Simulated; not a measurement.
**BCl2Br (BBrCl₂): reading failed and doubtful runs**

Aim: try 2 inputs for BCl2Br (BBrCl₂) as typed, read how each ends, and find what has to change.

Computed with an electronic-structure code, Gaussian basis. Level: the settings change from run to run.

### 1 The molecule

The structure was relaxed beforehand with B3LYP-D4/def2-SVP.

4 atoms, charge 0, spin multiplicity 1.

Atoms are counted from 1 here; the program's logs count them from 0.

Bond lengths: B1–Cl2 1.749 Å, B1–Cl3 1.749 Å, B1–Br4 1.914 Å. Angles: Cl2–B1–Cl3 120.0°, Cl2–B1–Br4 120.0°, Cl3–B1–Br4 120.0°.

### 2 Try 1

in.yaml

```yaml
crystal:
  periodic: [false, false, false]
  atoms:
    - {symbol: B, position_ang: [0.077030, 0.106018, 0.002576]}
    - {symbol: Cl, position_ang: [3.910652, 0.045515, 0.171895]}
    - {symbol: Cl, position_ang: [-1.868038, 3.427482, 0.056559]}
    - {symbol: Br, position_ang: [-2.023579, -3.611582, -0.020238]}
basis:
  gaussian: {orbitals: def2-SVP, point_charges: [{charge: -1.00, position_ang: [5.527, 0.740, 0.227]}]}
hamiltonian: {xc: {name: RPBE}, dispersion: d3bjatm}
accuracy: high
scf: {omitted_lower_state_checks: [starts]}
```

Run with:

```bash
dft run in.yaml --threads 2 --pin off --events-out ev --progress --plain --max-ram 4352MiB
```

Output:

```text
Functional definition: RPBE
  name "RPBE"
  cite "Hammer, Hansen & Nørskov, Phys. Rev. B 59, 7413 (1999) doi:10.1103/PhysRevB.59.7413"
  cite "Perdew, Burke & Ernzerhof, Phys. Rev. Lett. 77, 3865 (1996) doi:10.1103/PhysRevLett.77.3865"
  parameter kappa = 0.804
  parameter beta = 0.06672455060314922
  exchange = rpbe_x(kappa = kappa, mu = beta*pi^2/3)
  correlation = pbe_c(beta = beta)
these checks for a lower state are left out or cut short: starts
1275 factors; integrals over basis functions are off by at most 4.7e-9 eV
mean field evaluation 1: about -95589.5695 eV, gradient 1.1e2 eV
mean field evaluation 2: about -92962.7808 eV, gradient 2.1e2 eV
mean field evaluation 4: about -95721.6931 eV, gradient 5.6e1 eV
mean field evaluation 8: about -95721.6931 eV, gradient 5.6e1 eV
mean field evaluation 16: about -95737.7361 eV, gradient 8.6e-1 eV
mean field evaluation 32: about -95737.7613 eV, gradient 1.9e-8 eV
mean field -95737.76125965 eV, -3518.2978329068 hartree, gradient 1.9e-8 eV, S^2 0.000000; 0 other end points of the search recorded, 0 dependent functions left out
reference -95737.76126267 eV, -3518.2978330179 hartree; 37, 37 occupied and 45, 45 virtual orbitals, 1275 factors
Total energy: -95737.83525577 eV, -3518.3005522142 hartree
Checks for a lower state left out: starts
```

It took 4.1 s on 2 threads of Arm Neoverse V1, shared host.

What is wrong: It ended without an error, which proves nothing about the input. The geometry is stretched to more than twice its size. The shortest distance is 3.84 Å (B1–Cl2), against 1.75 Å in the relaxed molecule. Its coordinates are also moved off the relaxed structure. Its energy is no property of the relaxed molecule. Fix: use the relaxed coordinates, and remove the point charge.

### 3 Try 2

in.yaml

```yaml
crystal:
  periodic: [false, false, false]
  atoms:
    - {symbol: B, position_ang: [0.036218, 0.053272, -0.041820]}
    - {symbol: Cl, position_ang: [1.781932, 0.023367, 0.029429]}
    - {symbol: Cl, position_ang: [-0.827750, 1.562813, -0.007572]}
    - {symbol: Br, position_ang: [-0.934773, -1.586975, -0.034043]}
basis:
  gaussian: {orbitals: cc-pVTZ-PP}
magnetization: {spin_polarized: true, initial_magnetization: 2}
hamiltonian: {xc: {name: B3LYP}}
scf: {omitted_lower_state_checks: [starts]}
output: {forces: true}
```

Launched as before.

Output:

```text
Functional definition: B3LYP
  name "B3LYP"
  cite "Stephens, Devlin, Chabalowski & Frisch, J. Phys. Chem. 98, 11623 (1994) doi:10.1021/j100096a001"
  cite "Becke, Phys. Rev. A 38, 3098 (1988) doi:10.1103/PhysRevA.38.3098"
  cite "Lee, Yang & Parr, Phys. Rev. B 37, 785 (1988) doi:10.1103/PhysRevB.37.785"
  cite "Vosko, Wilk & Nusair, Can. J. Phys. 58, 1200 (1980) doi:10.1139/p80-159"
  parameter a0 = 0.2
  parameter ax = 0.72
  parameter ac = 0.81
  exchange = (1 - a0 - ax)*slater_x + ax*b88_x + a0*exact_x
  correlation = (1 - ac)*vwn_rpa_c + ac*lyp_c
these checks for a lower state are left out or cut short: starts
Error: <dir> the basis set cc-pVTZ-PP has no functions for B
```

Wall time 0.05 s (2 threads of Arm Neoverse V1, shared host).

**Diagnosis.** Refused before any calculation. The basis set is misnamed or doesn't suit the job. It also asks for charge 0 and multiplicity 3, another species or state than the molecule above. Its coordinates are also moved off the relaxed structure. Fix: name an orbital basis set that the library holds for every element here, and set charge and spin to those of the species named.

### 4 How the tries ended

| try | level | ended | cause | time |
| --- | --- | --- | --- | --- |
| 1 | RPBE/def2-SVP | converged | the geometry is stretched to more than twice its size | 4.1 s |
| 2 | B3LYP/cc-pVTZ-PP | refused | the basis set is misnamed or doesn't suit the job | 0.05 s |

In words: 1 converged, 1 refused. A refusal costs next to no computing time. The dangerous case is the input that converges on a wrong geometry, charge, spin, basis or grid: often only a look at the input shows it.
